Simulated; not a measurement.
**NH− (doublet): correlated methods under varied settings at distance N1–H2 = 1.626 Å**

Aim: run NH− (doublet) at one geometry under a spread of methods and options, and see what each costs and gives.

The runs use an electronic-structure code, Gaussian basis; the settings change from run to run.

24 further runs of the same task are left out: 18 that didn't finish, 6 set aside as unsound or not needed.

## (1) The geometry

The geometry derives from a PBE0/def2-TZVPD stationary point (not a proven minimum). One bond is set to the value named and the two fragments are kept rigid.

2 atoms, charge -1, spin multiplicity 2.

Atoms are counted from 1 here; the program's logs count them from 0.

No contacts short enough for the rule that draws bonds.

## (2) CCSD on UHF/6-31++G**

Contents of in.yaml:

```yaml
crystal:
  periodic: [false, false, false]
  atoms:
    - {symbol: N, position_ang: [0.000000, 0.000000, 0.000000]}
    - {symbol: H, position_ang: [0.000000, 0.000000, 1.626000]}
basis:
  gaussian: {orbitals: "6-31++G**"}
total_charge: -1
magnetization: {spin_polarized: true, initial_magnetization: 1}
hamiltonian: {pseudopotentials: {relativity: scalar}}
correlation: {method: ccsd, electrons: outside_noble_gas}
```

The run is started by

```bash
$ dft run in.yaml --threads 1 --pin off --events-out ev --progress --plain --max-ram 2393MiB
```

What it wrote (excerpt; [...] marks lines left out):

```text
Functional definition: HF
  name "HF"
  cite "Fock, Z. Phys. 61, 126 (1930) doi:10.1007/BF01340294"
  parent pbe
[...]
231 factors; integrals over basis functions are off by at most 7.3e-4 eV
[...]
mean field -1493.07842112 eV, -54.8696199311 hartree, gradient 2.5e-6 eV, S^2 1.266435; 18 other end points of the search recorded, 0 dependent functions left out
determinant -1493.07842112 eV, -54.8696199311 hartree, with singles and doubles -1497.64682002 eV, -55.0375054941 hartree
determinant -1492.89460350 eV, -54.8628647582 hartree, with singles and doubles -1496.91469933 eV, -55.0106005553 hartree
determinant -1492.69299210 eV, -54.8554556762 hartree, with singles and doubles -1497.63284944 eV, -55.0369920848 hartree
determinant -1492.31972661 eV, -54.8417384223 hartree, with singles and doubles -1496.44558991 eV, -54.9933611021 hartree
determinant -1490.40031374 eV, -54.7712013004 hartree, with singles and doubles -1494.26140153 eV, -54.9130936593 hartree
determinant -1490.38147909 eV, -54.7705091398 hartree, with singles and doubles -1494.09836331 eV, -54.9071021156 hartree
determinant -1490.37278365 eV, -54.7701895882 hartree, with singles and doubles -1494.96634380 eV, -54.9389998100 hartree
determinant -1489.86608089 eV, -54.7515686051 hartree, with singles and doubles -1494.35174128 eV, -54.9164135839 hartree
determinant -1493.07842112 eV, -54.8696199311 hartree, with singles and doubles -1497.67374109 eV, -55.0384948254 hartree
determinant -1492.69299210 eV, -54.8554556762 hartree, with singles and doubles -1497.64640978 eV, -55.0374904181 hartree
determinant -1492.68987922 eV, -54.8553412799 hartree, with singles and doubles -1497.65063504 eV, -55.0376456937 hartree
determinant -1492.68987922 eV, -54.8553412799 hartree, with singles and doubles -1497.65773191 eV, -55.0379064989 hartree
1 core orbitals not correlated: weight in the atoms' cores, before any rotation towards them, 1.000 or more for the frozen orbitals, at most 0.000 for the correlated occupied ones
reference -1493.07842112 eV, -54.8696199311 hartree; 4, 3 occupied and 20, 21 virtual orbitals, 231 factors
second order -3.64010924 eV of doubles, -0.00000000 eV of singles
cycle   1  -4.59532092 eV  change   -9.4e-7 eV  update   3.8e-6
[...]
cycle   4  -4.59533314 eV  change   -3.3e-6 eV  update   7.9e-7
Total energy: -1497.67375426 eV, -55.0384953092 hartree
Relativity: scalar
```

Run time: 1.8 s. Hardware: 1 thread of Arm Neoverse V1, shared host.

From the report: ⟨S²⟩ of the determinant 1.266 (pure doublet: 0.75); correlation -4.5953 eV; T1 0.086; largest double amplitude 0.14. The determinant is far from a pure spin state, so its energy mixes those of several spin states (harmless only where they are near-degenerate, as at dissociation).

## (3) CISDT/def2-SVP

Contents of in.yaml:

```yaml
crystal:
  periodic: [false, false, false]
  atoms:
    - {symbol: N, position_ang: [0.000000, 0.000000, 0.000000]}
    - {symbol: H, position_ang: [0.000000, 0.000000, 1.626000]}
basis:
  gaussian: {orbitals: def2-SVP}
total_charge: -1
magnetization: {spin_polarized: false, initial_magnetization: 1}
correlation: {active_space: {ras: {orbitals: [3, 1, 14], electrons: 7, max_holes: 3, max_particles: 3}, fixed_orbitals: true}}
```

The command is unchanged.

What it wrote:

```text
Functional definition: HF
  name "HF"
  cite "Fock, Z. Phys. 61, 126 (1930) doi:10.1007/BF01340294"
  parent pbe
  exchange = exact_x
  correlation = 0
194 factors; integrals over basis functions are off by at most 6.5e-4 eV
mean field evaluation 1: about -1488.5279 eV, gradient 1.9e1 eV
mean field evaluation 2: about -1488.5309 eV, gradient 1.9e1 eV
mean field evaluation 4: about -1489.7459 eV, gradient 1.7e0 eV
mean field evaluation 8: about -1489.7651 eV, gradient 8.0e-4 eV
mean field evaluation 16: about -1489.7651 eV, gradient 1.5e-4 eV
mean field -1489.76507820 eV, -54.7478568248 hartree, gradient 2.2e-6 eV, S^2 0.750000; 2 other end points of the search recorded, 0 dependent functions left out
reference -1489.76507820 eV, -54.7478568248 hartree; 5, 4 occupied and 14, 15 virtual orbitals, 194 factors
state -1494.22234656 eV, -54.9116584157 hartree
Total energy: -1494.22234656 eV, -54.9116584157 hartree
```

Run time: 0.96 s. Hardware: 1 thread of Arm Neoverse V1, shared host.

From the report: 16,116 determinants.

## (4) CCSDT(Q) on UHF/def2-TZVP

Contents of in.yaml:

```yaml
crystal:
  periodic: [false, false, false]
  atoms:
    - {symbol: N, position_ang: [0.000000, 0.000000, 0.000000]}
    - {symbol: H, position_ang: [0.000000, 0.000000, 1.626000]}
basis:
  gaussian: {orbitals: def2-TZVP}
total_charge: -1
magnetization: {spin_polarized: true, initial_magnetization: 1}
correlation: {method: ccsdt_q, electrons: outside_noble_gas}
scf: {lower_state_search: light}
```

Launched as before.

What it wrote (excerpt; [...] marks lines left out):

```text
Functional definition: HF
  name "HF"
  cite "Fock, Z. Phys. 61, 126 (1930) doi:10.1007/BF01340294"
  parent pbe
[...]
430 factors; integrals over basis functions are off by at most 2.2e-7 eV
[...]
mean field -1492.52226490 eV, -54.8491815672 hartree, gradient 3.1e-6 eV, S^2 1.202603; 21 other end points of the search recorded, 0 dependent functions left out
determinant -1492.52226490 eV, -54.8491815672 hartree, with singles and doubles -1497.88310923 eV, -55.0461889626 hartree
determinant -1492.19801594 eV, -54.8372656377 hartree, with singles and doubles -1497.88030041 eV, -55.0460857405 hartree
determinant -1491.85111711 eV, -54.8245173407 hartree, with singles and doubles -1496.56222616 eV, -54.9976474049 hartree
determinant -1491.51310920 eV, -54.8120957791 hartree, with singles and doubles -1496.27804878 eV, -54.9872040790 hartree
[...]
determinant -1492.52226490 eV, -54.8491815672 hartree, with singles and doubles -1497.88189664 eV, -55.0461444008 hartree
determinant -1492.19801594 eV, -54.8372656377 hartree, with singles and doubles -1497.85998103 eV, -55.0453390169 hartree
determinant -1492.19229257 eV, -54.8370553076 hartree, with singles and doubles -1497.90808975 eV, -55.0471069796 hartree
determinant -1492.19229257 eV, -54.8370553076 hartree, with singles and doubles -1497.87618124 eV, -55.0459343636 hartree
1 core orbitals not correlated: weight in the atoms' cores, before any rotation towards them, 1.000 or more for the frozen orbitals, at most 0.000 for the correlated occupied ones
reference -1492.52226490 eV, -54.8491815672 hartree; 4, 3 occupied and 32, 33 virtual orbitals, 430 factors
second order -4.44017222 eV of doubles, -0.00000000 eV of singles
cycle   1  -4.80479131 eV  change   -3.6e-1 eV  update   7.6e-2
[...]
cycle  22  -5.64172434 eV  change   -2.1e-7 eV  update   1.3e-7
perturbative correction -0.01686339 eV, -0.0006197180 hartree
Total energy: -1498.18085263 eV, -55.0571308307 hartree
```

Run time: 12 s. Hardware: 1 thread of Arm Neoverse V1, shared host.

From the report: ⟨S²⟩ of the determinant 1.203 (pure doublet: 0.75); correlation -5.6586 eV; T1 0.091; largest double amplitude 0.18.

## (5) CCSDT(Q) on ROHF/def2-mTZVP

Contents of in.yaml:

```yaml
crystal:
  periodic: [false, false, false]
  atoms:
    - {symbol: N, position_ang: [0.000000, 0.000000, 0.000000]}
    - {symbol: H, position_ang: [0.000000, 0.000000, 1.626000]}
basis:
  gaussian: {orbitals: def2-mTZVP}
total_charge: -1
magnetization: {spin_polarized: false, initial_magnetization: 1}
correlation: {method: ccsdt_q, electrons: outside_noble_gas, diis_vectors: 12}
scf: {lower_state_search: full}
output: {forces: true}
```

The command is unchanged.

What it wrote (excerpt; [...] marks lines left out):

```text
Functional definition: HF
  name "HF"
  cite "Fock, Z. Phys. 61, 126 (1930) doi:10.1007/BF01340294"
  parent pbe
[...]
310 factors; integrals over basis functions are off by at most 2.5e-7 eV
[...]
mean field -1492.04709109 eV, -54.8317192516 hartree, gradient 1.2e-6 eV, S^2 0.750000; 9 other end points of the search recorded, 0 dependent functions left out
[...]
determinant -1492.04709109 eV, -54.8317192516 hartree, with singles and doubles -1496.95337870 eV, -55.0120219957 hartree
determinant -1489.35384848 eV, -54.7327444115 hartree, with singles and doubles -1493.88292236 eV, -54.8991848066 hartree
determinant -1489.03972469 eV, -54.7212005750 hartree, with singles and doubles -1493.49288072 eV, -54.8848510406 hartree
determinant -1486.08722217 eV, -54.6126981087 hartree, with singles and doubles -1489.93264475 eV, -54.7540147821 hartree
1 core orbitals not correlated: weight in the atoms' cores, before any rotation towards them, 1.000 or more for the frozen orbitals, at most 0.000 for the correlated occupied ones
reference -1492.04709109 eV, -54.8317192516 hartree; 4, 3 occupied and 17, 18 virtual orbitals, 310 factors
second order -4.10132776 eV of doubles, -0.06822366 eV of singles
cycle   1  -4.51066830 eV  change   -3.4e-1 eV  update   9.9e-2
[...]
cycle  18  -5.12573136 eV  change    6.2e-7 eV  update   3.5e-7
perturbative correction -0.01099813 eV, -0.0004041739 hartree
[...]
Total energy: -1497.18382058 eV, -55.0204905785 hartree
Atom 0 at     0.000000     0.000000     0.000000 Å, force     0.000000    -0.000000     2.878411 eV/Å
Atom 1 at     0.000000     0.000000     1.626000 Å, force    -0.000000     0.000000    -2.878411 eV/Å
Dipole moment:     0.000000    -0.000000    -0.062596 e Å
```

Wall time 12 s (1 thread of Arm Neoverse V1, shared host).

From the report: correlation -5.1367 eV; T1 0.042; largest double amplitude 0.17.

## (6) The runs in one table

| level | correlated | functions | energy (eV) | time |
| --- | --- | --- | --- | --- |
| CCSD on UHF/6-31++G** (relativity set) | outside noble gas | 25 | -1497.6738 | 1.8 s |
| CISDT/def2-SVP | outside noble gas | 19 | -1494.2223 | 0.96 s |
| CCSDT(Q) on UHF/def2-TZVP | outside noble gas | 37 | -1498.1809 | 12 s |
| CCSDT(Q) on ROHF/def2-mTZVP | outside noble gas | 22 | -1497.1838 | 12 s |

## (7) Results

| quantity | value |
| --- | --- |
| runs | 4 |
| quickest | CISDT/def2-SVP, 0.96 s |
| slowest | CCSDT(Q) on UHF/def2-TZVP, 12 s |

Total energies in different bases, with other cores or another treatment of relativity can't be set against each other. CCSDT(Q) on UHF/def2-TZVP took 13 times as long as CISDT/def2-SVP; the jobs differ in more than the method.
